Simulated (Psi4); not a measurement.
# C2H4O (oxirane) at CAM-B3LYP/def2-SVPD

What is the vertical electron affinity of C2H4O (oxirane) at CAM-B3LYP/def2-SVPD? 

The calculation is run with Psi4 1.11.

1 further run of the same task is left out (set aside as unsound or not needed).

**Measured values to compare with.**

From NIST CCCBDB, for the gas: dipole moment 1.89 D.

How close the calculation comes is told below.

## Step 1: The system as given

C2H4O: 7 atoms, total charge 0, spin state singlet. As SMILES, `C1CO1`. The shape is that of a PBE0-D4/def2-TZVP optimisation.

Bond lengths: C1–C2 1.458 Å, C1–O3 1.416 Å, C2–O3 1.416 Å, C1–H4 1.087 Å, C1–H5 1.087 Å, C2–H6 1.087 Å, C2–H7 1.087 Å. Some angles: C1–C2–O3 59.0°, C2–C1–O3 59.0°, C1–O3–C2 62.0°, C1–C2–H6 119.5°, C1–C2–H7 119.5°, O3–C2–H6 115.3°, O3–C2–H7 115.3°, C2–C1–H4 119.5°, C2–C1–H5 119.5°, O3–C1–H4 115.3°.

## Step 2: A single-point energy at CAM-B3LYP/def2-SVPD

File job.py:

```python
import psi4

psi4.set_memory(1600000000)
psi4.set_num_threads(1)
psi4.set_output_file('c2h4o.out', False)

geom = psi4.geometry("""
0 1
C
C 1 1.457967
O 2 1.415509 1 59.00454
H 1 1.086983 3 115.33863 2 -110.54524
H 1 1.087037 4 115.62793 3 138.79592
H 2 1.087055 3 115.34416 1 -110.54408
H 2 1.087032 6 115.62227 3 138.79474
symmetry c1
""")

psi4.set_options({
    'puream': True,
    'e_convergence': 1e-09,
    'd_convergence': 1e-08,
    'scf_type': 'pk',
    'dft_radial_points': 99,
    'dft_spherical_points': 590,
})

result, w = psi4.energy("cam-b3lyp/def2-SVPD", molecule=geom, return_wfn=True)
psi4.oeprop(w, "MULLIKEN_CHARGES", "LOWDIN_CHARGES", "MAYER_INDICES")
print(f'total energy {result:.8f} hartree = {result * 27.211386:.5f} eV')
```

Command:

```
$ python job.py
```

c2h4o.out (excerpt; [...] marks lines left out):

```text
[...]
  Running in c1 symmetry.
[...]
  Nuclear repulsion =   75.707401054971911
[...]
  Multiplicity = 1
[...]
  Nalpha       = 12
  Nbeta        = 12
[...]
    Number of basis functions: 95
[...]
   @RKS iter   1:  -153.50003400651846   -2.10205e-01   4.99915e-03 DIIS/ADIIS
[...]
   @RKS iter  10:  -153.61168805449387   -1.56319e-12   1.63369e-09 DIIS
[...]
    Orbital Energies [Eh]
    ---------------------
    Doubly Occupied:
       1A    -19.231394     2A    -10.318435     3A    -10.318165
       4A     -1.163234     5A     -0.750574     6A     -0.712709
       7A     -0.595636     8A     -0.561249     9A     -0.475412
      10A     -0.456010    11A     -0.388944    12A     -0.348648
[...]
  @RKS Final Energy:  -153.61168805449387
   => Energetics <=
    Nuclear Repulsion Energy =             75.7074010549719105
    One-Electron Energy =                -357.6629349494521080
    Two-Electron Energy =                 143.4823869763750963
    DFT Exchange-Correlation Energy =     -15.1385411363887545
    Empirical Dispersion Energy =           0.0000000000000000
    VV10 Nonlocal Energy =                  0.0000000000000000
    Total Energy =                       -153.6116880544938681
[...]
 Multipole Moments:
 ------------------------------------------------------------------------------------
     Multipole            Electronic (a.u.)      Nuclear  (a.u.)        Total (a.u.)
 ------------------------------------------------------------------------------------
 L = 1.  Multiply by 2.5417464519 to convert [e a0] to [Debye]
 Dipole X            :         -0.0000504            0.0000445           -0.0000059
 Dipole Y            :         -1.6108454            2.4029817            0.7921363
 Dipole Z            :         -0.0000586            0.0000233           -0.0000353
 Magnitude           :                                                    0.7921363
[...]
  Mulliken Charges: (a.u.)
   Center  Symbol    Alpha    Beta     Spin     Total
       1     C     2.62432  2.62432  0.00000  0.75137
       2     C     2.62440  2.62440  0.00000  0.75120
       3     O     4.30107  4.30107  0.00000 -0.60214
       4     H     0.61266  0.61266  0.00000 -0.22532
       5     H     0.61252  0.61252  0.00000 -0.22503
       6     H     0.61252  0.61252  0.00000 -0.22504
       7     H     0.61252  0.61252  0.00000 -0.22504
   Total alpha = 12.00000, Total beta = 12.00000, Total charge =  0.00000
  Lowdin Charges: (a.u.)
[...]
```

The script printed:

```text
Memory set to   1.490 GiB by Python driver.
  Threads set to 1 by Python driver.
total energy -153.61168805 hartree = -4179.98694 eV
```

Wall time 14 s (1 thread of Intel Xeon 6975P-C (Granite Rapids), shared host); peak memory 0.81 GiB.

## Step 3: The doublet anion

File calc.inp:

```
memory 1600 MB

molecule {
  -1 2
  C
  C 1 1.457967
  O 2 1.415509 1 59.00454
  H 1 1.086983 3 115.33863 2 -110.54524
  H 1 1.087037 4 115.62793 3 138.79592
  H 2 1.087055 3 115.34416 1 -110.54408
  H 2 1.087032 6 115.62227 3 138.79474
  symmetry c1
  no_reorient
  no_com
}

set basis def2-SVPD
set reference uks
set puream true
set e_convergence 1e-09
set d_convergence 1e-08
set scf_type pk
set dft_radial_points 99
set dft_spherical_points 590
set maxiter 200

energy_value = energy("cam-b3lyp")
print_variables()
```

Command:

```
$ psi4 calc.inp calc.out -n 1
```

calc.out (excerpt; [...] marks lines left out):

```text
[...]
  Running in c1 symmetry.
[...]
  Nuclear repulsion =   75.707401054971911
[...]
  Multiplicity = 2
[...]
  Nalpha       = 13
  Nbeta        = 12
[...]
    Number of basis functions: 95
[...]
   @UKS iter   1:  -153.11156142864795    1.78268e-01   8.02489e-03 ADIIS/DIIS
[...]
   @UKS iter  18:  -153.53208681255879   -2.17710e-11   3.03018e-09 DIIS
[...]
   @S^2 Observed:                7.502507763E-01
[...]
    Orbital Energies [Eh]
    ---------------------
    Alpha Occupied:
       1A    -19.056290     2A    -10.131811     3A    -10.131538
       4A     -0.987078     5A     -0.571004     6A     -0.533209
       7A     -0.414737     8A     -0.386415     9A     -0.298874
      10A     -0.272834    11A     -0.211278    12A     -0.174478
      13A      0.102787
    Alpha Virtual:
      14A      0.198826    15A      0.230553    16A      0.232521
      17A      0.286325    18A      0.286523    19A      0.313698
      20A      0.329137    21A      0.333651    22A      0.341539
      23A      0.377885    24A      0.387880    25A      0.419755
[...]
  @UKS Final Energy:  -153.53208681255879
   => Energetics <=
    Nuclear Repulsion Energy =             75.7074010549719105
    One-Electron Energy =                -361.8859947032871105
    Two-Electron Energy =                 147.8525565544866254
    DFT Exchange-Correlation Energy =     -15.2060497187302168
    Empirical Dispersion Energy =           0.0000000000000000
    VV10 Nonlocal Energy =                  0.0000000000000000
    Total Energy =                       -153.5320868125587879
[...]
 Multipole Moments:
 ------------------------------------------------------------------------------------
     Multipole            Electronic (a.u.)      Nuclear  (a.u.)        Total (a.u.)
 ------------------------------------------------------------------------------------
 L = 1.  Multiply by 2.5417464519 to convert [e a0] to [Debye]
 Dipole X            :         -0.0001454            0.0000445           -0.0001009
 Dipole Y            :         -3.4360158            2.4029817           -1.0330342
 Dipole Z            :          0.0000894            0.0000233            0.0001127
 Magnitude           :                                                    1.0330342
[...]
```

Wall time 32 s (1 thread of Intel Xeon 6975P-C (Granite Rapids), shared host); peak memory 0.81 GiB.

## Step 4: Outcome

Level: CAM-B3LYP/def2-SVPD.

| quantity | value |
| --- | --- |
| singlet C2H4O: total energy | -153.61169 Eh |
| singlet C2H4O: dipole moment | 2.01 D |
| singlet C2H4O: HOMO energy | -9.49 eV |
| singlet C2H4O: LUMO energy | 1.53 eV |
| singlet C2H4O: HOMO–LUMO gap | 11.02 eV |
| doublet anion: total energy | -153.53209 Eh |
| doublet anion: HOMO energy (highest over α and β) | 2.80 eV |
| doublet anion: LUMO energy (lowest over α and β) | 5.41 eV |
| doublet anion: ⟨S²⟩ | 0.750 |
| vertical electron affinity (to the doublet anion) | -2.166 eV |

The anion lies 2.17 eV (50 kcal/mol) above the neutral: the electron isn't bound at this level, and such a value depends on the basis. At CAM-B3LYP/def2-SVPD: The measured dipole moment is 1.89 D (NIST CCCBDB); the computed value is 0.12 D (7 %) too high. The HOMO (doublet anion) lies at positive energy, 2.80 eV; only total energies tell whether the electron is bound.
